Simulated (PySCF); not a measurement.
# (CH3)2CHCHF2: NMR shifts, electronic excitations and K edges in gas and solvents

Aim: compute the NMR shifts, electronic excitations and K edges of (CH3)2CHCHF2 (`CC(C)C(F)F`), and see what a dielectric continuum does where one was used.

Computed with PySCF 2.14.0, with density-fitted response routines of our own, on a single molecule, in the gas phase or a continuum. Atoms are numbered from 0 throughout.

**The experiment to reproduce.**

G. Saielli, R. Bini, A. Bagno, Computational 19F NMR. 2. Organic compounds, RSC Adv. 2014, ESI (exp. from Berger-Braun-Kalinowski 1994 and Everett 1995) reports: 19F shift of F4, F5 against CFCl3 (phase not stated) -126.7 ppm.

The results are compared with them further down.

## 1. The molecule as given

14 atoms, charge 0, multiplicity 1; geometry from: GFN2-xTB.

Bonds of the start (Å): C0–C1 1.53, C1–C2 1.53, C1–C3 1.53, C3–F4 1.36, C3–F5 1.36, C0–H6 1.09, C0–H7 1.09, C0–H8 1.09, C1–H9 1.10, C2–H10 1.09, C2–H11 1.09, C2–H12 1.09, C3–H13 1.10.

## 2. Relaxing the molecule at PBE0-D3(BJ)/def2-SVP

What the job is given:

```
{"job": {"xc": "PBE0", "basis": "def2-SVP", "d3": "d3bj", "grid": 1, "kind": "geom"}, "charge": 0, "multiplicity": 1}
C      1.402913    -0.297068     0.215481
C      0.014075    -0.155306    -0.403988
C     -1.011979    -1.028001     0.313638
C     -0.435860     1.303656    -0.355514
F     -0.404968     1.792076     0.908721
F      0.391916     2.095619    -1.083046
H      1.742761    -1.326130     0.137359
H      2.113743     0.345228    -0.298596
H      1.375483    -0.016016     1.265670
H      0.057466    -0.430147    -1.463270
H     -1.989668    -0.946655    -0.155958
H     -0.699964    -2.068341     0.284220
H     -1.099355    -0.722737     1.353663
H     -1.457242     1.453349    -0.740546
```

Started as:

```sh
$ OMP_NUM_THREADS=1 python probes_run.py task.json out
```

The driver reads the jobs from task.json and runs them one after another.

Log:

```text
step   0  E = -356.29746632  max force = 0.013726
step   1  E = -356.29861692  max force = 0.003194
step   2  E = -356.29869521  max force = 0.000986
step   3  E = -356.29870534  max force = 0.000406
optimisation converged
```

It took 20 s on 1 thread, shared host.

Relaxation path:

| step | energy from step 0 (eV) | largest force component (eV/Å) |
| --- | --- | --- |
| 0 | 0.0000 | 0.7058 |
| 1 | -0.0313 | 0.1642 |
| 2 | -0.0334 | 0.0507 |
| 3 | -0.0337 | 0.0209 |

Distances of close pairs at the start and the end, largest changes first:

| bond | before (Å) | after (Å) | change (Å) |
| --- | --- | --- | --- |
| C2–H10 | 1.088 | 1.102 | +0.014 |
| C2–H12 | 1.087 | 1.101 | +0.013 |
| C0–H6 | 1.087 | 1.100 | +0.013 |
| C1–C3 | 1.528 | 1.514 | -0.013 |
| C2–H11 | 1.087 | 1.100 | +0.013 |
| C0–H8 | 1.087 | 1.100 | +0.013 |
| C0–H7 | 1.087 | 1.099 | +0.012 |
| C1–H9 | 1.095 | 1.104 | +0.009 |

The end geometry stands in the next job.

| at the end point | value |
| --- | --- |
| point group (found at 0.08 Å tolerance) | C1 |
| rotational constants (GHz, main isotopes) | 4.704, 2.826, 2.382 |
| dipole moment (D) | 2.00 |

## 3. NMR shieldings: PBE0/pcSseg-1 in benzene

What the job is given:

```
{"job": {"kind": "nmr", "xc": "PBE0", "basis": "pcSseg-1", "solvent": "benzene", "pop": true}, "charge": 0, "multiplicity": 1}
C      1.346547    -0.161241     0.272049
C     -0.052288    -0.149761    -0.331158
C     -1.010946    -1.083586     0.396135
C     -0.612846     1.256749    -0.361751
F     -0.703397     1.759614     0.894978
F      0.198470     2.079314    -1.066943
H      1.775908    -1.173068     0.236869
H      2.017802     0.517187    -0.272750
H      1.317302     0.160278     1.324077
H      0.011701    -0.458312    -1.389510
H     -2.017017    -1.067710    -0.052111
H     -0.645255    -2.119950     0.360254
H     -1.108407    -0.793102     1.453241
H     -1.619762     1.301687    -0.815738
```

Level: GIAO PBE0/pcSseg-1 NMR shielding, non-relativistic, IEF-PCM benzene.

Log:

```text
coarse grid: 11480 points
cycle   1  E = -356.3936116618  dE =  5.365e-01  |g| = 6.831e-01  |ddm| = 3.008e+00
cycle   2  E = -356.3386185672  dE =  5.499e-02  |g| = 9.253e-01  |ddm| = 8.755e-01
cycle   3  E = -356.4760621236  dE = -1.374e-01  |g| = 5.528e-02  |ddm| = 5.109e-01
cycle   4  E = -356.4765114085  dE = -4.493e-04  |g| = 2.941e-02  |ddm| = 5.607e-02
cycle   5  E = -356.4767044932  dE = -1.931e-04  |g| = 3.686e-03  |ddm| = 2.462e-02
cycle   6  E = -356.4767072942  dE = -2.801e-06  |g| = 8.664e-04  |ddm| = 3.385e-03
final grid: 111016 points
cycle   7  E = -356.5246928832  dE = -4.051e-05  |g| = 8.141e-03  |ddm| = 2.442e-02
cycle   8  E = -356.5246846635  dE =  8.220e-06  |g| = 1.056e-02  |ddm| = 1.416e-02
cycle   9  E = -356.5247087153  dE = -2.405e-05  |g| = 8.650e-04  |ddm| = 7.500e-03
cycle  10  E = -356.5247088293  dE = -1.140e-07  |g| = 2.192e-04  |ddm| = 6.781e-04
cycle  11  E = -356.5247088366  dE = -7.240e-09  |g| = 5.006e-05  |ddm| = 1.459e-04
cycle  12  E = -356.5247088371  dE = -5.188e-10  |g| = 1.351e-05  |ddm| = 4.250e-05
converged SCF energy = -356.5247088371

GIAO shielding tensors (ppm)
atom      isotropic    diamagn.    paramagn.     s11        s22        s33       span
  0 C      171.766     247.179     -75.413    162.571    164.700    188.026     25.455
  1 C      149.842     248.165     -98.323    140.661    147.951    160.916     20.255
  2 C      166.874     247.602     -80.728    154.109    159.698    186.814     32.704
  3 C       62.502     240.822    -178.320     43.198     69.359     74.950     31.752
  4 F      335.216     474.674    -139.458    235.210    347.257    423.182    187.971
  5 F      315.125     473.532    -158.407    209.158    333.525    402.692    193.534
  6 H       30.474      29.684       0.790     26.031     28.266     37.124     11.093
  7 H       29.867      29.484       0.383     24.696     28.414     36.491     11.795
  8 H       30.306      29.959       0.347     26.354     28.829     35.736      9.382
  9 H       29.648      31.627      -1.979     26.128     27.881     34.934      8.806
 10 H       30.218      29.461       0.757     25.933     27.449     37.273     11.340
 11 H       30.240      29.549       0.691     25.891     28.011     36.818     10.927
 12 H       30.348      29.913       0.436     26.440     29.040     35.565      9.125
 13 H       25.506      28.627      -3.120     22.876     24.488     29.154      6.279
```

Wall time 12 s (1 thread, shared host).

Shifts follow as δ = σ(reference) − σ, with reference shieldings (ppm) from runs at the same level and on the same kind of geometry: 1H TMS 31.25, 13C TMS 184.9, 19F CFCl3 178.7. The references are single molecules in the same continuum, so shifts against H2O, NH3, PH3, H3PO4 or CFCl3 are not on the usual liquid scales and can be off by tens of ppm. Atoms listed in one row are averaged.

```csv
atoms,environment,σ (ppm),δ (ppm),measured
C3,sp3 CH bonded to 2 F,62.5,122.4,–
C1,sp3 CH,149.8,35.0,–
"C0, C2",methyl carbon,169.3,15.6,–
H13,hydrogen on an sp3 CH bonded to 2 F,25.51,5.75,–
H9,hydrogen on an sp3 CH,29.65,1.61,–
"H6, H7, H8, H10, H11, H12",hydrogen on a methyl carbon,30.24,1.01,–
"F4, F5",fluorine of a CF2 group,325.2,-146.4,-126.7
```

Measured data from: G. Saielli, R. Bini, A. Bagno, Computational 19F NMR. 2. Organic compounds, RSC Adv. 2014, ESI (exp. from Berger-Braun-Kalinowski 1994 and Everett 1995), against CFCl3.

Charges from the same density, by scheme (e):

```csv
atoms,Mulliken,IAO,Hirshfeld,ESP fit
"C0, C2",-0.25,-0.42,-0.12,-0.53
C1,-0.42,-0.13,-0.04,0.31
C3,0.55,0.45,0.15,0.23
"F4, F5",-0.31,-0.31,-0.11,-0.21
```

Mayer bond orders: C0–C1 1.01, C1–C2 1.02, C1–C3 0.98, C3–F4 0.94, C3–F5 0.94.

## 4. NMR shieldings: PBE0/pcSseg-1 in chloroform

The job, as its differences from that of step 3:

```diff
@@ -1,2 +1,2 @@
-{"job": {"kind": "nmr", "xc": "PBE0", "basis": "pcSseg-1", "solvent": "benzene", "pop": true}, "charge": 0, "multiplicity": 1}
+{"job": {"kind": "nmr", "xc": "PBE0", "basis": "pcSseg-1", "solvent": "chloroform", "pop": false}, "charge": 0, "multiplicity": 1}
 C      1.346547    -0.161241     0.272049
```

Level: GIAO PBE0/pcSseg-1 NMR shielding, non-relativistic, IEF-PCM chloroform.

Log:

```text
coarse grid: 11480 points
cycle   1  E = -356.3957787749  dE =  5.345e-01  |g| = 6.804e-01  |ddm| = 3.008e+00
cycle   2  E = -356.3428973567  dE =  5.288e-02  |g| = 9.153e-01  |ddm| = 8.564e-01
cycle   3  E = -356.4773800680  dE = -1.345e-01  |g| = 5.412e-02  |ddm| = 4.994e-01
cycle   4  E = -356.4778087328  dE = -4.287e-04  |g| = 2.888e-02  |ddm| = 5.481e-02
cycle   5  E = -356.4779946278  dE = -1.859e-04  |g| = 3.513e-03  |ddm| = 2.382e-02
cycle   6  E = -356.4779971680  dE = -2.540e-06  |g| = 8.044e-04  |ddm| = 3.090e-03
final grid: 111016 points
cycle   7  E = -356.5259803918  dE = -4.056e-05  |g| = 8.127e-03  |ddm| = 2.438e-02
cycle   8  E = -356.5259725549  dE =  7.837e-06  |g| = 1.047e-02  |ddm| = 1.402e-02
cycle   9  E = -356.5259961959  dE = -2.364e-05  |g| = 8.619e-04  |ddm| = 7.366e-03
cycle  10  E = -356.5259963088  dE = -1.129e-07  |g| = 2.138e-04  |ddm| = 6.664e-04
cycle  11  E = -356.5259963156  dE = -6.848e-09  |g| = 4.989e-05  |ddm| = 1.426e-04
cycle  12  E = -356.5259963162  dE = -5.181e-10  |g| = 1.307e-05  |ddm| = 4.174e-05
converged SCF energy = -356.5259963162

GIAO shielding tensors (ppm)
atom      isotropic    diamagn.    paramagn.     s11        s22        s33       span
  0 C      171.979     247.327     -75.348    162.755    164.930    188.251     25.495
  1 C      149.972     248.070     -98.098    140.688    148.107    161.122     20.434
  2 C      167.087     247.653     -80.566    154.368    159.826    187.066     32.698
  3 C       62.282     241.007    -178.724     43.001     69.209     74.637     31.636
  4 F      336.963     474.875    -137.913    236.786    348.267    425.835    189.049
  5 F      316.938     473.731    -156.793    210.657    334.852    405.304    194.647
  6 H       30.423      29.657       0.766     25.967     28.205     37.097     11.129
  7 H       29.903      29.543       0.361     24.734     28.447     36.529     11.795
  8 H       30.336      30.012       0.324     26.389     28.860     35.759      9.371
  9 H       29.580      31.546      -1.966     26.044     27.793     34.904      8.860
 10 H       30.165      29.409       0.755     25.858     27.388     37.247     11.390
 11 H       30.207      29.515       0.692     25.844     27.966     36.812     10.967
 12 H       30.382      29.948       0.434     26.464     29.079     35.602      9.139
 13 H       25.428      28.536      -3.109     22.787     24.399     29.097      6.310
```

It took 11 s on 1 thread, shared host.

In short: δ C3 122.9, C1 35.2, C0 15.6, F4 -147.3, H13 5.82, H9 1.67 ppm (means over like atoms).

## 5. Shielding tensors: PBE0/pcSseg-1 in dimethylsulfoxide

The job, as its differences from that of step 4:

```diff
@@ -1,2 +1,2 @@
-{"job": {"kind": "nmr", "xc": "PBE0", "basis": "pcSseg-1", "solvent": "chloroform", "pop": false}, "charge": 0, "multiplicity": 1}
+{"job": {"kind": "nmr", "xc": "PBE0", "basis": "pcSseg-1", "solvent": "dimethylsulfoxide", "pop": false}, "charge": 0, "multiplicity": 1}
 C      1.346547    -0.161241     0.272049
```

Level: GIAO PBE0/pcSseg-1 NMR shielding, non-relativistic, IEF-PCM dimethylsulfoxide.

Log:

```text
coarse grid: 11480 points
cycle   1  E = -356.3979484792  dE =  5.324e-01  |g| = 6.779e-01  |ddm| = 3.008e+00
cycle   2  E = -356.3471279558  dE =  5.082e-02  |g| = 9.056e-01  |ddm| = 8.395e-01
cycle   3  E = -356.4787769525  dE = -1.316e-01  |g| = 5.315e-02  |ddm| = 4.892e-01
cycle   4  E = -356.4791889231  dE = -4.120e-04  |g| = 2.835e-02  |ddm| = 5.361e-02
cycle   5  E = -356.4793677467  dE = -1.788e-04  |g| = 3.361e-03  |ddm| = 2.306e-02
cycle   6  E = -356.4793700714  dE = -2.325e-06  |g| = 7.414e-04  |ddm| = 2.840e-03
final grid: 111016 points
cycle   7  E = -356.5273508400  dE = -4.062e-05  |g| = 8.117e-03  |ddm| = 2.435e-02
cycle   8  E = -356.5273434052  dE =  7.435e-06  |g| = 1.038e-02  |ddm| = 1.389e-02
cycle   9  E = -356.5273666306  dE = -2.323e-05  |g| = 8.600e-04  |ddm| = 7.230e-03
cycle  10  E = -356.5273667428  dE = -1.122e-07  |g| = 2.088e-04  |ddm| = 6.571e-04
cycle  11  E = -356.5273667492  dE = -6.489e-09  |g| = 4.989e-05  |ddm| = 1.404e-04
cycle  12  E = -356.5273667498  dE = -5.256e-10  |g| = 1.262e-05  |ddm| = 4.134e-05
converged SCF energy = -356.5273667498

GIAO shielding tensors (ppm)
atom      isotropic    diamagn.    paramagn.     s11        s22        s33       span
  0 C      172.207     247.505     -75.298    162.937    165.188    188.497     25.560
  1 C      150.128     247.950     -97.822    140.725    148.290    161.367     20.641
  2 C      167.310     247.713     -80.402    154.652    159.942    187.338     32.686
  3 C       62.045     241.202    -179.158     42.803     69.029     74.302     31.499
  4 F      338.849     475.093    -136.245    238.511    349.329    428.706    190.196
  5 F      318.827     473.939    -155.112    212.168    336.223    408.089    195.921
  6 H       30.363      29.625       0.738     25.894     28.133     37.063     11.169
  7 H       29.949      29.618       0.332     24.784     28.490     36.575     11.791
  8 H       30.381      30.085       0.295     26.443     28.906     35.792      9.348
  9 H       29.501      31.448      -1.947     25.944     27.690     34.869      8.925
 10 H       30.098      29.347       0.751     25.767     27.314     37.212     11.445
 11 H       30.173      29.481       0.692     25.795     27.919     36.805     11.010
 12 H       30.431      30.000       0.431     26.504     29.138     35.652      9.147
 13 H       25.338      28.430      -3.092     22.685     24.297     29.033      6.347
```

Wall time 11 s (1 thread, shared host).

In short: δ C3 123.4, C1 35.4, C0 15.7, F4 -148.3, H13 5.90, H9 1.74 ppm (means over like atoms).

## 6. Nuclear shieldings: WP04/pcSseg-1 in chloroform

The job, as its differences from that of step 5:

```diff
@@ -1,2 +1,2 @@
-{"job": {"kind": "nmr", "xc": "PBE0", "basis": "pcSseg-1", "solvent": "dimethylsulfoxide", "pop": false}, "charge": 0, "multiplicity": 1}
+{"job": {"kind": "nmr", "xc": "WP04", "basis": "pcSseg-1", "solvent": "chloroform", "pop": false}, "charge": 0, "multiplicity": 1}
 C      1.346547    -0.161241     0.272049
```

Method: GIAO WP04/pcSseg-1 NMR shielding, non-relativistic, IEF-PCM chloroform.

Log:

```text
coarse grid: 11480 points
cycle   1  E = -364.1472187247  dE =  4.655e-01  |g| = 1.093e+00  |ddm| = 3.101e+00
cycle   2  E = -363.9319876846  dE =  2.152e-01  |g| = 1.604e+00  |ddm| = 1.473e+00
cycle   3  E = -364.3370712610  dE = -4.051e-01  |g| = 1.243e-01  |ddm| = 9.315e-01
cycle   4  E = -364.3399197159  dE = -2.848e-03  |g| = 4.826e-02  |ddm| = 1.115e-01
cycle   5  E = -364.3404589960  dE = -5.393e-04  |g| = 8.617e-03  |ddm| = 3.947e-02
cycle   6  E = -364.3404745474  dE = -1.555e-05  |g| = 2.820e-03  |ddm| = 8.084e-03
cycle   7  E = -364.3404760514  dE = -1.504e-06  |g| = 3.127e-04  |ddm| = 2.052e-03
final grid: 111016 points
cycle   8  E = -364.4077817573  dE = -6.046e-05  |g| = 1.022e-02  |ddm| = 3.004e-02
cycle   9  E = -364.4077596835  dE =  2.207e-05  |g| = 1.503e-02  |ddm| = 1.652e-02
cycle  10  E = -364.4078041980  dE = -4.451e-05  |g| = 1.112e-03  |ddm| = 9.439e-03
cycle  11  E = -364.4078044098  dE = -2.118e-07  |g| = 2.401e-04  |ddm| = 7.935e-04
cycle  12  E = -364.4078044200  dE = -1.023e-08  |g| = 5.879e-05  |ddm| = 1.716e-04
cycle  13  E = -364.4078044207  dE = -7.241e-10  |g| = 1.741e-05  |ddm| = 5.126e-05
converged SCF energy = -364.4078044207

GIAO shielding tensors (ppm)
atom      isotropic    diamagn.    paramagn.     s11        s22        s33       span
  0 C      157.781     248.318     -90.537    148.878    150.955    173.511     24.633
  1 C      134.969     249.791    -114.822    125.756    133.024    146.126     20.371
  2 C      153.847     248.546     -94.699    142.016    146.732    172.794     30.778
  3 C       46.444     243.166    -196.721     25.453     54.833     59.046     33.593
  4 F      332.269     478.230    -145.961    228.348    356.832    411.628    183.280
  5 F      316.615     476.808    -160.193    206.936    345.372    397.537    190.601
  6 H       30.680      30.206       0.474     26.619     28.643     36.780     10.161
  7 H       30.176      30.113       0.062     25.485     28.951     36.090     10.605
  8 H       30.514      30.931      -0.417     26.929     29.202     35.409      8.480
  9 H       29.813      32.142      -2.329     26.723     28.202     34.513      7.790
 10 H       30.456      29.879       0.577     26.540     27.972     36.855     10.315
 11 H       30.495      30.011       0.484     26.500     28.443     36.542     10.042
 12 H       30.574      30.814      -0.240     26.953     29.419     35.349      8.396
 13 H       25.750      28.857      -3.107     23.350     24.919     28.983      5.633
```

Run time: 11 s. Hardware: 1 thread, shared host.

Key values: δ C3 126.7, C1 38.1, C0 17.3, F4 -144.5, H13 5.80, H9 1.74 ppm (means over like atoms).

## 7. Nuclear shieldings: wB97X-D/pcSseg-1 in chloroform

The job, as its differences from that of step 6:

```diff
@@ -1,2 +1,2 @@
-{"job": {"kind": "nmr", "xc": "WP04", "basis": "pcSseg-1", "solvent": "chloroform", "pop": false}, "charge": 0, "multiplicity": 1}
+{"job": {"kind": "nmr", "xc": "wB97X-D", "basis": "pcSseg-1", "solvent": "chloroform", "pop": false}, "charge": 0, "multiplicity": 1}
 C      1.346547    -0.161241     0.272049
```

With the program's defaults for keys left out, this is: GIAO wB97X-D/pcSseg-1 NMR shielding, non-relativistic, IEF-PCM chloroform.

Log:

```text
coarse grid: 11480 points
cycle   1  E = -356.6620592069  dE =  7.010e-01  |g| = 7.212e-01  |ddm| = 2.974e+00
cycle   2  E = -356.6608727206  dE =  1.186e-03  |g| = 8.003e-01  |ddm| = 7.413e-01
cycle   3  E = -356.7534451990  dE = -9.257e-02  |g| = 4.354e-02  |ddm| = 3.817e-01
cycle   4  E = -356.7537673506  dE = -3.222e-04  |g| = 1.998e-02  |ddm| = 3.925e-02
cycle   5  E = -356.7538536933  dE = -8.634e-05  |g| = 3.375e-03  |ddm| = 1.817e-02
cycle   6  E = -356.7538567074  dE = -3.014e-06  |g| = 6.657e-04  |ddm| = 3.541e-03
final grid: 111016 points
cycle   7  E = -356.8026606769  dE = -2.370e-04  |g| = 7.019e-03  |ddm| = 3.900e-02
cycle   8  E = -356.8026631773  dE = -2.500e-06  |g| = 6.821e-03  |ddm| = 9.558e-03
cycle   9  E = -356.8026692233  dE = -6.046e-06  |g| = 6.111e-04  |ddm| = 3.454e-03
cycle  10  E = -356.8026693201  dE = -9.685e-08  |g| = 2.728e-04  |ddm| = 1.129e-03
cycle  11  E = -356.8026693374  dE = -1.732e-08  |g| = 4.056e-05  |ddm| = 2.883e-04
cycle  12  E = -356.8026693382  dE = -7.319e-10  |g| = 1.311e-05  |ddm| = 1.104e-04
converged SCF energy = -356.8026693382

GIAO shielding tensors (ppm)
atom      isotropic    diamagn.    paramagn.     s11        s22        s33       span
  0 C      171.722     247.326     -75.604    162.533    164.978    187.656     25.123
  1 C      150.300     248.154     -97.854    140.533    148.270    162.096     21.563
  2 C      167.036     247.589     -80.553    154.532    160.035    186.542     32.010
  3 C       62.395     241.237    -178.842     42.867     69.351     74.965     32.099
  4 F      339.913     475.271    -135.358    239.426    351.783    428.530    189.104
  5 F      321.033     474.109    -153.076    214.523    339.176    409.401    194.877
  6 H       30.514      29.788       0.726     26.049     28.300     37.192     11.143
  7 H       30.013      29.681       0.332     24.871     28.569     36.597     11.726
  8 H       30.416      30.199       0.217     26.491     28.946     35.812      9.321
  9 H       29.739      31.698      -1.959     26.250     27.953     35.014      8.764
 10 H       30.272      29.533       0.739     25.965     27.528     37.324     11.359
 11 H       30.312      29.641       0.671     25.944     28.070     36.922     10.978
 12 H       30.464      30.110       0.354     26.531     29.186     35.675      9.143
 13 H       25.573      28.673      -3.101     22.947     24.550     29.221      6.274
```

Wall time 14 s (1 thread, shared host).

Key values: δ C3 122.9, C1 35.0, C0 15.9, F4 -141.0, H13 5.79, H9 1.62 ppm (means over like atoms).

(Continued in part 2 of 2.)
